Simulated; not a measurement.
Values for one crystal, relaxed and computed with an electronic-structure code at the PBE level (PAW); other levels are named.

| Property | Value |
|---|---|
| Volume per atom | 23.45 Å³ |
| Electronic character | metallic (no gap) |
| Highest zone-centre frequency | 23.0 meV |
| Young's modulus | 138 GPa |
| Formation energy from the elements (no fitted shifts) | -0.47 eV/atom |
| Density of states at the Fermi level | 0.05 states/eV per atom (mean over ±0.08 eV) |
| Elastic constants (relaxed ions, GPa) | C11 = 206, C12 = 53.1, C44 = 42.8 |

Problem. Which compound is it?
A. W2C, P-62m (W on 3f, W on 3g, C on 1b, C on 2c)
B. GaSb, zinc blende
C. Sb2Pt, Pa-3 (Pt on 4a, Sb on 8c)
D. InSb, zinc blende

Solution. C, Sb2Pt, Pa-3 (Pt on 4a, Sb on 8c)

The PBE relaxation kept the symmetry of its start. No spin polarisation was allowed. The measured gap is 0.11 eV (0 K or low temperature; as given in Y. Saeed, N. Singh, D. Parker et al., Journal of Applied Physics (2013), arXiv:1402.4256), which this level misses. As this level gives no gap, shear constants depend on the k-mesh and smearing (Fermi–Dirac, 0.1 eV here). The references are the lowest solids computed at this level, not always the standard phases. Spin–orbit coupling is left out wherever it is not named.

Potentials: the later of the program's two PAW sets.
